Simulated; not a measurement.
**CH4Si (singlet): one geometry, many settings**

Aim: run CH4Si (singlet) at one geometry under a spread of methods and options, and see what each costs and gives.

Method: the settings change from run to run; program: unnamed code, Gaussian basis.

23 further runs of the same task are left out: 10 that didn't finish, 13 set aside as unsound or not needed.

## 1. The system

The geometry is a PBE0/def2-TZVP stationary point (not a proven minimum) of the parent state, kept for this charge and spin.

6 atoms, charge 0, spin multiplicity 1.

Atoms are counted from 1 here; the program's logs count them from 0.

Bond lengths: Si1–C2 1.808 Å, Si1–H3 1.490 Å, Si1–H4 1.488 Å, Si1–H5 1.488 Å, C2–H6 1.078 Å. Angles: C2–Si1–H3 110.7°, C2–Si1–H4 110.1°, C2–Si1–H5 110.1°, H3–Si1–H4 108.7°, H3–Si1–H5 108.7°, H4–Si1–H5 108.5°, Si1–C2–H6 159.0°.

## 2. MP2 on UHF/cc-pVDZ

Input file in.yaml:

```yaml
crystal:
  periodic: [false, false, false]
  atoms:
    - {symbol: Si, position_ang: [0.000000, 0.015493, 0.520743]}
    - {symbol: C, position_ang: [0.000000, -0.067882, -1.284914]}
    - {symbol: H, position_ang: [0.000009, 1.432439, 0.982077]}
    - {symbol: H, position_ang: [1.207154, -0.663745, 1.063509]}
    - {symbol: H, position_ang: [-1.207163, -0.663730, 1.063509]}
    - {symbol: H, position_ang: [0.000002, 0.272219, -2.308057]}
basis:
  gaussian: {orbitals: cc-pVDZ}
magnetization: {spin_polarized: true, initial_magnetization: 0}
correlation: {method: mp2, electrons: outside_noble_gas}
scf: {lower_state_search: off}
output: {forces: true}
```

Command:

```bash
$ dft run in.yaml --threads 1 --pin off --events-out ev --progress --plain --max-ram 2393MiB
```

What it wrote (excerpt; [...] marks lines left out):

```text
Functional definition: HF
  name "HF"
  cite "Fock, Z. Phys. 61, 126 (1930) doi:10.1007/BF01340294"
  parent pbe
[...]
488 factors; integrals over basis functions are off by at most 9.7e-4 eV
[...]
mean field -8952.67206067 eV, -329.0046298907 hartree, gradient 1.4e-9 eV, S^2 1.009705; 2 other end points of the search recorded, 0 dependent functions left out
6 core orbitals not correlated: weight in the atoms' cores, before any rotation towards them, 1.000 or more for the frozen orbitals, at most 0.000 for the correlated occupied ones
reference -8952.67206067 eV, -329.0046298907 hartree; 6, 6 occupied and 40, 40 virtual orbitals, 488 factors
second order -5.22087975 eV of doubles, -0.00000000 eV of singles
[...]
Total energy: -8957.89294042 eV, -329.1964936826 hartree
Atom 0 at     0.000000     0.015493     0.520743 Å, force    -0.000000     0.011119     0.571886 eV/Å
Atom 1 at     0.000000    -0.067882    -1.284914 Å, force    -0.000001    -0.129194    -0.313656 eV/Å
Atom 2 at     0.000009     1.432439     0.982077 Å, force     0.000000     0.046911     0.029088 eV/Å
Atom 3 at     1.207154    -0.663745     1.063509 Å, force     0.026098    -0.016232     0.026415 eV/Å
Atom 4 at    -1.207163    -0.663730     1.063509 Å, force    -0.026099    -0.016232     0.026415 eV/Å
Atom 5 at     0.000002     0.272219    -2.308057 Å, force     0.000001     0.103628    -0.340148 eV/Å
Dipole moment:     0.000000     0.066341    -0.103734 e Å
Checks for a lower state left out: starts, cluster_reference, orbital_swaps, neighbouring_geometries, increment
```

Run time: 1.4 s. Hardware: 1 thread of Arm Neoverse V1, shared host.

From the report: ⟨S²⟩ of the determinant 1.010 (pure singlet: 0.00). The determinant is far from a pure spin state, so its energy mixes those of several spin states (harmless only where they are near-degenerate, as at dissociation).

## 3. MP2 on UHF/6-31G

Changes to in.yaml since step 2:

```diff
@@ -10,6 +10,6 @@
 basis:
-  gaussian: {orbitals: cc-pVDZ}
+  gaussian: {orbitals: 6-31G}
 magnetization: {spin_polarized: true, initial_magnetization: 0}
 correlation: {method: mp2, electrons: outside_noble_gas}
-scf: {lower_state_search: off}
+scf: {lower_state_search: full}
 output: {forces: true}
```

Same command.

What it wrote (excerpt; [...] marks lines left out):

```text
Functional definition: HF
  name "HF"
  cite "Fock, Z. Phys. 61, 126 (1930) doi:10.1007/BF01340294"
  parent pbe
[...]
395 factors; integrals over basis functions are off by at most 2.5e-4 eV
[...]
mean field -8950.20793587 eV, -328.9140749743 hartree, gradient 1.8e-6 eV, S^2 1.003379; 11 other end points of the search recorded, 0 dependent functions left out
6 core orbitals not correlated: weight in the atoms' cores, before any rotation towards them, 1.000 or more for the frozen orbitals, at most 0.000 for the correlated occupied ones
reference -8950.20793587 eV, -328.9140749743 hartree; 6, 6 occupied and 18, 18 virtual orbitals, 395 factors
second order -2.89928242 eV of doubles, -0.00000000 eV of singles
[...]
Total energy: -8953.10721829 eV, -329.0206216382 hartree
Atom 0 at     0.000000     0.015493     0.520743 Å, force     0.000000     0.056373     0.819419 eV/Å
Atom 1 at     0.000000    -0.067882    -1.284914 Å, force    -0.000001    -0.208474    -1.297421 eV/Å
Atom 2 at     0.000009     1.432439     0.982077 Å, force     0.000002     0.364369     0.173353 eV/Å
Atom 3 at     1.207154    -0.663745     1.063509 Å, force     0.281254    -0.153994     0.173841 eV/Å
Atom 4 at    -1.207163    -0.663730     1.063509 Å, force    -0.281256    -0.153990     0.173841 eV/Å
Atom 5 at     0.000002     0.272219    -2.308057 Å, force     0.000001     0.095717    -0.043033 eV/Å
Dipole moment:     0.000001     0.086445    -0.054729 e Å
```

It took 0.93 s on 1 thread of Arm Neoverse V1, shared host.

From the report: ⟨S²⟩ of the determinant 1.003 (pure singlet: 0.00). The determinant is far from a pure spin state, so its energy mixes those of several spin states (harmless only where they are near-degenerate, as at dissociation).

## 4. CCSD(T) on RHF/cc-pVDZ

Changes to in.yaml since step 3:

```diff
@@ -10,6 +10,5 @@
 basis:
-  gaussian: {orbitals: 6-31G}
-magnetization: {spin_polarized: true, initial_magnetization: 0}
-correlation: {method: mp2, electrons: outside_noble_gas}
-scf: {lower_state_search: full}
-output: {forces: true}
+  gaussian: {orbitals: cc-pVDZ}
+magnetization: {spin_polarized: false}
+hamiltonian: {pseudopotentials: {relativity: none}}
+correlation: {method: ccsd_t, electrons: all}
```

The command is unchanged.

What it wrote (excerpt; [...] marks lines left out):

```text
Functional definition: HF
  name "HF"
  cite "Fock, Z. Phys. 61, 126 (1930) doi:10.1007/BF01340294"
  parent pbe
[...]
488 factors; integrals over basis functions are off by at most 9.7e-4 eV
[...]
mean field -8951.28554316 eV, -328.9536763118 hartree, gradient 1.4e-6 eV, S^2 0.000000; 6 other end points of the search recorded, 0 dependent functions left out; unrestricted orbitals would lower it
[...]
determinant -8951.28554316 eV, -328.9536763118 hartree, with singles and doubles -8958.40001801 eV, -329.2151284403 hartree
determinant -8950.98262477 eV, -328.9425442665 hartree, with singles and doubles -8958.12060697 eV, -329.2048602740 hartree
determinant -8951.28554316 eV, -328.9536763118 hartree, with singles and doubles -8958.42421344 eV, -329.2160176060 hartree
determinant -8950.98262477 eV, -328.9425442665 hartree, with singles and doubles -8958.16682279 eV, -329.2065586739 hartree
[...]
unrestricted determinant -8952.67206067 eV, -329.0046298907 hartree, S^2 1.0097
reference -8951.28554316 eV, -328.9536763118 hartree; 12, 12 occupied and 40, 40 virtual orbitals, 488 factors
second order -5.85013831 eV of doubles, -0.00000000 eV of singles
cycle   1  -7.13866922 eV  change    1.1e-6 eV  update   2.5e-6
perturbative correction -0.22025966 eV, -0.0080943933 hartree
Total energy: -8958.64447204 eV, -329.2241119602 hartree
```

Wall time 4.6 s (1 thread of Arm Neoverse V1, shared host).

From the report: correlation -7.3589 eV; T1 0.010; largest double amplitude 0.21.

## 5. CASSCF(4,7)/6-31G*

Changes to in.yaml since step 4:

```diff
@@ -10,5 +10,3 @@
 basis:
-  gaussian: {orbitals: cc-pVDZ}
-magnetization: {spin_polarized: false}
-hamiltonian: {pseudopotentials: {relativity: none}}
-correlation: {method: ccsd_t, electrons: all}
+  gaussian: {orbitals: "6-31G*"}
+correlation: {active_space: {window: {electrons: 4, orbitals: 7}}}
```

Launched as before.

What it wrote:

```text
Functional definition: HF
  name "HF"
  cite "Fock, Z. Phys. 61, 126 (1930) doi:10.1007/BF01340294"
  parent pbe
  exchange = exact_x
  correlation = 0
437 factors; integrals over basis functions are off by at most 7.7e-4 eV
mean field evaluation 1: about -8949.6365 eV, gradient 1.4e1 eV
mean field evaluation 2: about -8949.6449 eV, gradient 1.4e1 eV
mean field evaluation 4: about -8950.6937 eV, gradient 1.4e0 eV
mean field evaluation 8: about -8950.7047 eV, gradient 8.4e-4 eV
mean field evaluation 16: about -8950.4027 eV, gradient 5.3e-4 eV
mean field evaluation 32: about -8950.5265 eV, gradient 3.3e0 eV
mean field -8950.70468701 eV, -328.9323302420 hartree, gradient 5.7e-6 eV, S^2 0.000000; 6 other end points of the search recorded, 0 dependent functions left out
reference -8950.70468701 eV, -328.9323302420 hartree; 12, 12 occupied and 30, 30 virtual orbitals, 437 factors
state -8952.31606873 eV, -328.9915474281 hartree
the orbitals are reached from those of the next higher spin: the first search ends at -8952.13329123 eV, -328.9848304789 hartree
Total energy: -8952.31606873 eV, -328.9915474281 hartree
```

Run time: 4.1 s. Hardware: 1 thread of Arm Neoverse V1, shared host.

From the report: 441 determinants; active occupations 1.98, 1.66, 0.32, 0.02, 0.01, 0.01, 0.00.

## 6. HF/cc-pVDZ

Changes to in.yaml since step 5:

```diff
@@ -10,3 +10,5 @@
 basis:
-  gaussian: {orbitals: "6-31G*"}
-correlation: {active_space: {window: {electrons: 4, orbitals: 7}}}
+  gaussian: {orbitals: cc-pVDZ}
+magnetization: {spin_polarized: false}
+hamiltonian: {xc: hf}
+output: {forces: true, orbitals: {seedname: orbitals}}
```

Launched as before.

What it wrote (excerpt; [...] marks lines left out):

```text
Functional definition: HF
  name "HF"
  cite "Fock, Z. Phys. 61, 126 (1930) doi:10.1007/BF01340294"
  parent pbe
[...]
488 factors; integrals over basis functions are off by at most 9.7e-4 eV
[...]
mean field -8951.28554316 eV, -328.9536763118 hartree, gradient 6.8e-6 eV, S^2 0.000000; 3 other end points of the search recorded, 0 dependent functions left out
[...]
reference -8951.28554316 eV, -328.9536763118 hartree; 12, 12 occupied and 40, 40 virtual orbitals, 488 factors
Total energy: -8951.28554316 eV, -328.9536763118 hartree
Atom 0 at     0.000000     0.015493     0.520743 Å, force     0.000006     0.987433     0.599440 eV/Å
Atom 1 at     0.000000    -0.067882    -1.284914 Å, force    -0.000009    -1.425515    -0.857381 eV/Å
Atom 2 at     0.000009     1.432439     0.982077 Å, force    -0.000000    -0.032991     0.548917 eV/Å
Atom 3 at     1.207154    -0.663745     1.063509 Å, force     0.058710     0.002526    -0.250368 eV/Å
Atom 4 at    -1.207163    -0.663730     1.063509 Å, force    -0.058710     0.002526    -0.250368 eV/Å
Atom 5 at     0.000002     0.272219    -2.308057 Å, force     0.000003     0.466020     0.209760 eV/Å
Dipole moment:     0.000001     0.098211    -0.110265 e Å
```

It took 0.6 s on 1 thread of Arm Neoverse V1, shared host.

## 7. BCCD on RHF/6-31G*

Changes to in.yaml since step 6:

```diff
@@ -10,5 +10,5 @@
 basis:
-  gaussian: {orbitals: cc-pVDZ}
+  gaussian: {orbitals: "6-31G*"}
 magnetization: {spin_polarized: false}
-hamiltonian: {xc: hf}
-output: {forces: true, orbitals: {seedname: orbitals}}
+correlation: {method: bccd, electrons: outside_noble_gas, diis_vectors: 1}
+output: {forces: true}
```

Launched as before.

What it wrote (excerpt; [...] marks lines left out):

```text
Functional definition: HF
  name "HF"
  cite "Fock, Z. Phys. 61, 126 (1930) doi:10.1007/BF01340294"
  parent pbe
[...]
437 factors; integrals over basis functions are off by at most 7.7e-4 eV
[...]
mean field -8950.70468701 eV, -328.9323302420 hartree, gradient 5.7e-6 eV, S^2 0.000000; 6 other end points of the search recorded, 0 dependent functions left out; unrestricted orbitals would lower it
[...]
determinant -8950.70468701 eV, -328.9323302420 hartree, with singles and doubles -8956.50400052 eV, -329.1454510827 hartree
determinant -8950.40273450 eV, -328.9212336920 hartree, with singles and doubles -8956.22222046 eV, -329.1350958563 hartree
determinant -8950.70468701 eV, -328.9323302420 hartree, with singles and doubles -8956.53357513 eV, -329.1465379297 hartree
[...]
reference -8950.70468701 eV, -328.9323302420 hartree; 6, 6 occupied and 30, 30 virtual orbitals, 437 factors
second order -4.68029381 eV of doubles, -0.00000000 eV of singles
cycle   1  -5.82282334 eV  change    6.1e-3 eV  update   5.0e-3
[...]
cycle   4  -5.81922682 eV  change    1.9e-7 eV  update   9.9e-8
[...]
Total energy: -8956.52391383 eV, -329.1461828834 hartree
Atom 0 at     0.000000     0.015493     0.520743 Å, force     0.000007     1.072360    -0.130305 eV/Å
Atom 1 at     0.000000    -0.067882    -1.284914 Å, force    -0.000009    -1.465648    -0.197590 eV/Å
Atom 2 at     0.000009     1.432439     0.982077 Å, force     0.000000     0.035001     0.589163 eV/Å
Atom 3 at     1.207154    -0.663745     1.063509 Å, force     0.124135    -0.080990    -0.170281 eV/Å
Atom 4 at    -1.207163    -0.663730     1.063509 Å, force    -0.124136    -0.080988    -0.170281 eV/Å
Atom 5 at     0.000002     0.272219    -2.308057 Å, force     0.000003     0.520265     0.079293 eV/Å
Dipole moment:     0.000001     0.092545    -0.089136 e Å
```

Wall time 3 s (1 thread of Arm Neoverse V1, shared host).

From the report: correlation -5.8192 eV; largest double amplitude 0.22.

## 8. BCCD/def2-mTZVP

Changes to in.yaml since step 7:

```diff
@@ -10,5 +10,6 @@
 basis:
-  gaussian: {orbitals: "6-31G*"}
+  gaussian: {orbitals: def2-mTZVP}
 magnetization: {spin_polarized: false}
-correlation: {method: bccd, electrons: outside_noble_gas, diis_vectors: 1}
+hamiltonian: {xc: {name: r2SCAN}}
+correlation: {method: bccd, electrons: valence}
 output: {forces: true}
```

Same command.

What it wrote (excerpt; [...] marks lines left out):

```text
Functional definition: r2SCAN
  name "r2SCAN"
  cite "Furness, Kaplan, Ning, Perdew & Sun, J. Phys. Chem. Lett. 11, 8208 (2020) doi:10.1021/acs.jpclett.0c02405"
  cite "Furness, Kaplan, Ning, Perdew & Sun, J. Phys. Chem. Lett. 11, 9248 (2020) doi:10.1021/acs.jpclett.0c03077"
  parent r2scan
[...]
502 factors; integrals over basis functions are off by at most 1.3e-3 eV
[...]
mean field -8973.05820941 eV, -329.7538070384 hartree, gradient 1.6e-7 eV, S^2 0.000000; 6 other end points of the search recorded, 0 dependent functions left out; unrestricted orbitals would lower it
[...]
unrestricted determinant -8952.86150186 eV, -329.0115917258 hartree, S^2 1.0069
6 core orbitals not correlated: weight in the atoms' cores, before any rotation towards them, 1.000 or more for the frozen orbitals, at most 0.000 for the correlated occupied ones
reference -8951.02111580 eV, -328.9439587857 hartree; 6, 6 occupied and 41, 41 virtual orbitals, 502 factors
second order -5.26492036 eV of doubles, -0.28774390 eV of singles
cycle   1  -6.01998792 eV  change   -4.7e-1 eV  update   7.4e-2
[...]
cycle  18  -6.38770629 eV  change    6.4e-8 eV  update   8.4e-8
[...]
Total energy: -8957.40882209 eV, -329.1787026620 hartree
Atom 0 at     0.000000     0.015493     0.520743 Å, force     0.000007     1.056875     0.127747 eV/Å
Atom 1 at     0.000000    -0.067882    -1.284914 Å, force    -0.000009    -1.422178    -0.333259 eV/Å
Atom 2 at     0.000009     1.432439     0.982077 Å, force    -0.000000    -0.056127     0.487293 eV/Å
Atom 3 at     1.207154    -0.663745     1.063509 Å, force     0.077853    -0.040398    -0.230574 eV/Å
Atom 4 at    -1.207163    -0.663730     1.063509 Å, force    -0.077853    -0.040397    -0.230574 eV/Å
Atom 5 at     0.000002     0.272219    -2.308057 Å, force     0.000003     0.502224     0.179368 eV/Å
Dipole moment:     0.000001     0.109827    -0.036698 e Å
```

Wall time 13 s (1 thread of Arm Neoverse V1, shared host).

From the report: correlation -6.3877 eV; largest double amplitude 0.20.

## 9. MP2 on RHF/cc-pVDZ

Changes to in.yaml since step 8:

```diff
@@ -10,6 +10,5 @@
 basis:
-  gaussian: {orbitals: def2-mTZVP}
+  gaussian: {orbitals: cc-pVDZ}
 magnetization: {spin_polarized: false}
-hamiltonian: {xc: {name: r2SCAN}}
-correlation: {method: bccd, electrons: valence}
-output: {forces: true}
+correlation: {method: mp2, electrons: all}
+scf: {lower_state_search: off}
```

The command is unchanged.

What it wrote:

```text
Functional definition: HF
  name "HF"
  cite "Fock, Z. Phys. 61, 126 (1930) doi:10.1007/BF01340294"
  parent pbe
  exchange = exact_x
  correlation = 0
these checks for a lower state are left out or cut short: stability, starts, cluster_reference, orbital_swaps, neighbouring_geometries, increment
488 factors; integrals over basis functions are off by at most 9.7e-4 eV
mean field evaluation 1: about -8950.0911 eV, gradient 1.4e1 eV
mean field evaluation 2: about -8950.0930 eV, gradient 1.4e1 eV
mean field evaluation 4: about -8951.2708 eV, gradient 1.5e0 eV
mean field evaluation 8: about -8951.2855 eV, gradient 9.5e-4 eV
mean field -8951.28554316 eV, -328.9536763118 hartree, gradient 1.4e-6 eV, S^2 0.000000; 0 other end points of the search recorded, 0 dependent functions left out
reference -8951.28554316 eV, -328.9536763118 hartree; 12, 12 occupied and 40, 40 virtual orbitals, 488 factors
second order -5.85013831 eV of doubles, -0.00000000 eV of singles
Total energy: -8957.13568147 eV, -329.1686649294 hartree
Checks for a lower state left out: stability, starts, cluster_reference, orbital_swaps, neighbouring_geometries, increment
```

It took 0.27 s on 1 thread of Arm Neoverse V1, shared host.

## 10. CCSDT(Q)/STO-3G

Changes to in.yaml since step 9:

```diff
@@ -10,5 +10,5 @@
 basis:
-  gaussian: {orbitals: cc-pVDZ}
-magnetization: {spin_polarized: false}
-correlation: {method: mp2, electrons: all}
-scf: {lower_state_search: off}
+  gaussian: {orbitals: STO-3G}
+magnetization: {spin_polarized: true, initial_magnetization: 0}
+hamiltonian: {xc: {name: PBE}}
+correlation: {method: ccsdt_q, electrons: outside_noble_gas}
```

The command is unchanged.

What it wrote (excerpt; [...] marks lines left out):

```text
Functional definition: PBE
  name "PBE"
  cite "Perdew, Burke & Ernzerhof, Phys. Rev. Lett. 77, 3865 (1996) doi:10.1103/PhysRevLett.77.3865"
  parent pbe
[...]
309 factors; integrals over basis functions are off by at most 2.8e-8 eV
[...]
mean field -8864.15974546 eV, -325.7518623025 hartree, gradient 1.5e-6 eV, S^2 0.997353; 11 other end points of the search recorded, 0 dependent functions left out
6 core orbitals not correlated: weight in the atoms' cores, before any rotation towards them, 0.999 or more for the frozen orbitals, at most 0.000 for the correlated occupied ones
reference -8848.01466332 eV, -325.1585414772 hartree; 6, 6 occupied and 6, 6 virtual orbitals, 309 factors
second order -1.86951676 eV of doubles, -0.19805164 eV of singles
cycle   1  -2.59318702 eV  change   -5.3e-1 eV  update   7.0e-2
[...]
cycle  23  -4.15066415 eV  change    4.4e-8 eV  update   7.2e-8
perturbative correction 0.03290756 eV, 0.0012093306 hartree
WARN: the results are in doubt because among natural orbitals full CI differs from the method by +2.318 eV
Total energy: -8852.13241991 eV, -325.3098662407 hartree
In doubt: among natural orbitals full CI differs from the method by +2.318 eV
```

Wall time 8 s (1 thread of Arm Neoverse V1, shared host).

From the report: ⟨S²⟩ of the determinant 0.997 (pure singlet: 0.00); correlation -4.1178 eV; T1 0.028; largest double amplitude 0.92. The determinant is far from a pure spin state, so its energy mixes those of several spin states (harmless only where they are near-degenerate, as at dissociation). The orbitals are Kohn-Sham ones, so correlation energy and T1 don't compare with those on Hartree-Fock orbitals. The program marks this result as in doubt; its last lines say why.

## 11. All runs side by side

 † marks a result that the program doubts.

| level | correlated | functions | energy (eV) | time |
| --- | --- | --- | --- | --- |
| MP2 on UHF/cc-pVDZ | outside noble gas | 52 | -8957.8929 | 1.4 s |
| MP2 on UHF/6-31G | outside noble gas | 30 | -8953.1072 | 0.93 s |
| CCSD(T) on RHF/cc-pVDZ | all | 52 | -8958.6445 | 4.6 s |
| CASSCF(4,7)/6-31G* |  | 42 | -8952.3161 | 4.1 s |
| HF/cc-pVDZ |  | 52 | -8951.2855 | 0.6 s |
| BCCD on RHF/6-31G* | outside noble gas | 42 | -8956.5239 | 3 s |
| BCCD/def2-mTZVP (on r2SCAN orbitals) | valence | 53 | -8957.4088 | 13 s |
| MP2 on RHF/cc-pVDZ | all | 52 | -8957.1357 | 0.27 s |
| CCSDT(Q)/STO-3G (on PBE orbitals) † | outside noble gas | 18 | -8852.1324 | 8 s |

## 12. Summary of results

| quantity | value |
| --- | --- |
| runs | 9 |
| quickest | MP2 on RHF/cc-pVDZ, 0.27 s |
| slowest | BCCD/def2-mTZVP (on r2SCAN orbitals), 13 s |

**Reading.** Total energies in different bases, with other cores or another treatment of relativity can't be set against each other. BCCD/def2-mTZVP (on r2SCAN orbitals) took 48 times as long as MP2 on RHF/cc-pVDZ; the jobs differ in more than the method.
